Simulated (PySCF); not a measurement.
# BH3F− (SMILES [H][B-]([H])([H])F): B3LYP/STO-6G

Aim: the energy change on altering one bond length of BH3F− at B3LYP/STO-6G, from 2 runs. Input form: a Python script.

Program for the calculation: PySCF 2.14.0.

8 further runs of the same task are left out: 8 set aside as unsound or not needed.

**1. The system as given**

BH3F−: 5 atoms, total charge -1, spin state singlet. SMILES: `[H][B-]([H])([H])F`. The coordinates come from a GFN2-xTB relaxation.

Bond lengths: B1–F2 1.447 Å, B1–H3 1.227 Å, B1–H4 1.228 Å, B1–H5 1.226 Å. Angles: F2–B1–H3 108.4°, F2–B1–H4 108.4°, F2–B1–H5 108.4°, H3–B1–H4 110.5°, H3–B1–H5 110.6°, H4–B1–H5 110.5°.

**2. The energy at B3LYP/STO-6G**

File geometry.xyz:

```xyz
5

B     -0.000350     0.000360    -0.057130
F      0.012500    -0.020940     1.389230
H      1.160070     0.011720    -0.454270
H     -0.590550     1.012650    -0.424140
H     -0.581670    -1.003790    -0.453700
```

File job.py:

```python
from pyscf import gto, dft

mol = gto.M(
    atom='geometry.xyz',
    max_memory=1860,
    charge=-1,
    verbose=4,
    basis='sto-6g',
)

mf = dft.RKS(mol, xc='b3lyp')
mf.conv_tol = 1e-10
mf.grids.level = 5
mf.kernel()
if not mf.converged:
    mf = mf.newton().run(mf.mo_coeff, mf.mo_occ)

e_tot = mf.e_tot
print('E = %.10f Eh' % e_tot)
```

Run with:

```console
$ OMP_NUM_THREADS=1 python job.py
```

Standard output:

```text
PySCF version 2.14.0

[INPUT] num. atoms = 5
[INPUT] num. electrons = 18
[INPUT] charge = -1
[INPUT] spin (= nelec alpha-beta = 2S) = 0
[INPUT] symmetry False subgroup None
[INPUT] Mole.unit = angstrom
[INPUT] Symbol           X                Y                Z      unit          X                Y                Z       unit  Magmom
[INPUT]  1 B     -0.000350000000   0.000360000000  -0.057130000000 AA   -0.000661404144   0.000680301405  -0.107960053496 Bohr   0.0
[INPUT]  2 F      0.012500000000  -0.020940000000   1.389230000000 AA    0.023621576557  -0.039570865048   2.625264224030 Bohr   0.0
[INPUT]  3 H      1.160070000000   0.011720000000  -0.454270000000 AA    2.192214585324   0.022147590180  -0.858445886606 Bohr   0.0
[INPUT]  4 H     -0.590550000000   1.012650000000  -0.424140000000 AA   -1.115977762862   1.913631160041  -0.801508438473 Bohr   0.0
[INPUT]  5 H     -0.581670000000  -1.003790000000  -0.453700000000 AA   -1.099196994876  -1.896888186577  -0.857368742715 Bohr   0.0

nuclear repulsion = 30.2969866489304
number of shells = 9
number of NR pGTOs = 78
number of NR cGTOs = 13
basis = sto-6g
ecp = {}

******** <class 'pyscf.dft.rks.RKS'> ********
method = RKS
initial guess = minao
damping factor = 0
level_shift factor = 0
DIIS = <class 'pyscf.scf.diis.CDIIS'>
diis_start_cycle = 1
diis_space = 8
diis_damp = 0
SCF conv_tol = 1e-10
SCF conv_tol_grad = None
SCF max_cycles = 50
direct_scf = True
direct_scf_tol = 1e-13
XC library pyscf.dft.libxc version 7.0.0
    S. Lehtola, C. Steigemann, M. J.T. Oliveira, and M. A.L. Marques.,  SoftwareX 7, 1–5 (2018)
XC functionals = b3lyp
    P. J. Stephens, F. J. Devlin, C. F. Chabalowski, and M. J. Frisch.,  J. Phys. Chem. 98, 11623 (1994)
radial grids:
    Treutler-Ahlrichs [JCP 102, 346 (1995); DOI:10.1063/1.469408] (M4) radial grids

becke partition: Becke, JCP 88, 2547 (1988); DOI:10.1063/1.454033
pruning grids: <function nwchem_prune>
grids dens level: 5
symmetrized grids: False
atomic radii adjust function: <function treutler_atomic_radii_adjust>
small_rho_cutoff = 0
Set gradient conv threshold to 1e-05
Initial guess from minao.
tot grids = 157656
init E= -125.749896809556
  HOMO = -0.308221979070945  LUMO = 0.232477492462238  gap/eV = 14.71318
cycle= 1 E= -125.814602574789  delta_E= -0.0647  |g|= 0.29  |ddm|= 2.24
  HOMO = 0.286778279223374  LUMO = 0.754343615891614  gap/eV = 12.72310
cycle= 2 E= -125.831704278461  delta_E= -0.0171  |g|= 0.241  |ddm|= 0.899
  HOMO = 0.179487391836603  LUMO = 0.73407515779965  gap/eV = 15.09110
cycle= 3 E= -125.852413006463  delta_E= -0.0207  |g|= 0.0192  |ddm|= 0.384
  HOMO = 0.175667566694541  LUMO = 0.726243906250477  gap/eV = 14.98195
cycle= 4 E= -125.852543156467  delta_E= -0.00013  |g|= 0.00471  |ddm|= 0.0357
  HOMO = 0.175823504183533  LUMO = 0.727576961498099  gap/eV = 15.01398
cycle= 5 E= -125.852551005221  delta_E= -7.85e-06  |g|= 5.73e-05  |ddm|= 0.00673
  HOMO = 0.175856230700739  LUMO = 0.727591358252883  gap/eV = 15.01348
cycle= 6 E= -125.852551007074  delta_E= -1.85e-09  |g|= 4.58e-06  |ddm|= 0.000135
  HOMO = 0.175858536024822  LUMO = 0.727591633330322  gap/eV = 15.01342
cycle= 7 E= -125.852551007085  delta_E= -1.12e-11  |g|= 2.91e-07  |ddm|= 1.02e-05
  HOMO = 0.175858291746278  LUMO = 0.727591516247755  gap/eV = 15.01343
Extra cycle  E= -125.852551007085  delta_E= 5.68e-14  |g|= 1.32e-07  |ddm|= 7.94e-07
converged SCF energy = -125.852551007085
E = -125.8525510071 Eh
```

It took 3.6 s on 1 thread of Arm Neoverse N1, shared host; peak memory 0.17 GiB.

**3. The distorted shape, same level**

File calc.py:

```python
from pyscf import gto, dft

molecule = gto.Mole()
molecule.atom = '''
B     -0.005518     0.008731    -0.654626
F      0.023622    -0.039571     2.625264
H      2.187358     0.030198    -1.405112
H     -1.120834     1.921681    -1.348174
H     -1.104054    -1.888838    -1.404034
'''
molecule.basis = 'sto-6g'
molecule.charge = -1
molecule.max_memory = 1860
molecule.spin = 0
molecule.verbose = 4
molecule.unit = 'bohr'
molecule.build()

mf = dft.RKS(molecule)
mf.xc = 'b3lyp'
mf.conv_tol = 1e-10
mf.grids.level = 5
mf.kernel()
if not mf.converged:
    mf = mf.newton().run(mf.mo_coeff, mf.mo_occ)

e_final = mf.e_tot
print('E = %.10f Eh' % e_final)
```

Run with:

```console
$ OMP_NUM_THREADS=1 python calc.py
```

Standard output:

```text
PySCF version 2.14.0

[INPUT] num. atoms = 5
[INPUT] num. electrons = 18
[INPUT] charge = -1
[INPUT] spin (= nelec alpha-beta = 2S) = 0
[INPUT] symmetry False subgroup None
[INPUT] Mole.unit = bohr
[INPUT] Symbol           X                Y                Z      unit          X                Y                Z       unit  Magmom
[INPUT]  1 B     -0.002919999850   0.004620246229  -0.346413160876 AA   -0.005518000000   0.008731000000  -0.654626000000 Bohr   0.0
[INPUT]  2 F      0.012500224076  -0.020940071413   1.389229881449 AA    0.023622000000  -0.039571000000   2.625264000000 Bohr   0.0
[INPUT]  3 H      1.157500005724   0.015980093415  -0.743553249190 AA    2.187358000000   0.030198000000  -1.405112000000 Bohr   0.0
[INPUT]  4 H     -0.593119810024   1.016909791858  -0.713422957155 AA   -1.120834000000   1.921681000000  -1.348174000000 Bohr   0.0
[INPUT]  5 H     -0.584240216425  -0.999530024720  -0.742982796157 AA   -1.104054000000  -1.888838000000  -1.404034000000 Bohr   0.0

nuclear repulsion = 26.8761686065926
number of shells = 9
number of NR pGTOs = 78
number of NR cGTOs = 13
basis = sto-6g
ecp = {}

******** <class 'pyscf.dft.rks.RKS'> ********
method = RKS
initial guess = minao
damping factor = 0
level_shift factor = 0
DIIS = <class 'pyscf.scf.diis.CDIIS'>
diis_start_cycle = 1
diis_space = 8
diis_damp = 0
SCF conv_tol = 1e-10
SCF conv_tol_grad = None
SCF max_cycles = 50
direct_scf = True
direct_scf_tol = 1e-13
XC library pyscf.dft.libxc version 7.0.0
    S. Lehtola, C. Steigemann, M. J.T. Oliveira, and M. A.L. Marques.,  SoftwareX 7, 1–5 (2018)
XC functionals = b3lyp
    P. J. Stephens, F. J. Devlin, C. F. Chabalowski, and M. J. Frisch.,  J. Phys. Chem. 98, 11623 (1994)
radial grids:
    Treutler-Ahlrichs [JCP 102, 346 (1995); DOI:10.1063/1.469408] (M4) radial grids

becke partition: Becke, JCP 88, 2547 (1988); DOI:10.1063/1.454033
pruning grids: <function nwchem_prune>
grids dens level: 5
symmetrized grids: False
atomic radii adjust function: <function treutler_atomic_radii_adjust>
small_rho_cutoff = 0
Set gradient conv threshold to 1e-05
[... 1 set-up line as earlier in the session ...]
tot grids = 157656
init E= -125.528145576234
  HOMO = -0.324779242560202  LUMO = 0.0753606412140868  gap/eV = 10.88836
cycle= 1 E= -125.753842502846  delta_E= -0.226  |g|= 0.319  |ddm|= 2.14
  HOMO = 0.364932047638936  LUMO = 0.627937567886614  gap/eV = 7.15674
cycle= 2 E= -125.732129893161  delta_E= 0.0217  |g|= 0.46  |ddm|= 1.26
  HOMO = 0.212184141149541  LUMO = 0.586767705213874  gap/eV = 10.19294
cycle= 3 E= -125.815543373024  delta_E= -0.0834  |g|= 0.036  |ddm|= 0.653
  HOMO = 0.191617905462808  LUMO = 0.568000598885803  gap/eV = 10.24189
cycle= 4 E= -125.816056216576  delta_E= -0.000513  |g|= 0.00988  |ddm|= 0.0696
  HOMO = 0.189486775669564  LUMO = 0.569279471058572  gap/eV = 10.33469
cycle= 5 E= -125.816092153208  delta_E= -3.59e-05  |g|= 0.000118  |ddm|= 0.0135
  HOMO = 0.189549156609866  LUMO = 0.569317707853888  gap/eV = 10.33403
cycle= 6 E= -125.816092159939  delta_E= -6.73e-09  |g|= 3.01e-05  |ddm|= 0.000269
  HOMO = 0.189568853128852  LUMO = 0.569321919015467  gap/eV = 10.33361
cycle= 7 E= -125.816092160372  delta_E= -4.33e-10  |g|= 9.52e-07  |ddm|= 4.79e-05
  HOMO = 0.189569359163257  LUMO = 0.5693220372719  gap/eV = 10.33360
cycle= 8 E= -125.816092160372  delta_E= -4.55e-13  |g|= 4.71e-08  |ddm|= 1.54e-06
  HOMO = 0.189569352110843  LUMO = 0.569322033393707  gap/eV = 10.33360
Extra cycle  E= -125.816092160372  delta_E= 2.84e-14  |g|= 1.52e-08  |ddm|= 1.31e-07
converged SCF energy = -125.816092160372
E = -125.8160921604 Eh
```

Wall time 4.2 s (1 thread of Arm Neoverse N1, shared host); peak memory 0.17 GiB.

**4. Summary of results**

Level: B3LYP/STO-6G.

```
                                                              quantity          value
                                             first shape: total energy  -125.85255 Eh
                                              first shape: HOMO energy        4.79 eV
                                              first shape: LUMO energy       19.80 eV
    first shape: HOMO–LUMO gap (to an unbound level, set by the basis)       15.01 eV
                                         distorted shape: total energy  -125.81609 Eh
                                          distorted shape: HOMO energy        5.16 eV
                                          distorted shape: LUMO energy       15.49 eV
distorted shape: HOMO–LUMO gap (to an unbound level, set by the basis)       10.33 eV
     energy change with the B1–F2 bond stretched from 1.447 to 1.736 Å       0.992 eV
```

**Reading.** With the B1–F2 bond stretched from 1.447 to 1.736 Å the energy rises by 0.99 eV (95.7 kJ/mol). The first shape isn't relaxed at this level, so the change isn't measured from a minimum. The minimal basis adds a large error of its own. The HOMO (first shape) lies at positive energy, 4.79 eV; only total energies tell whether the electron is bound. Mulliken charges (distorted shape) run from -0.32 on F2 to -0.10 on B1; they depend strongly on the basis. The HOMO (distorted shape) lies at positive energy, 5.16 eV; only total energies tell whether the electron is bound.
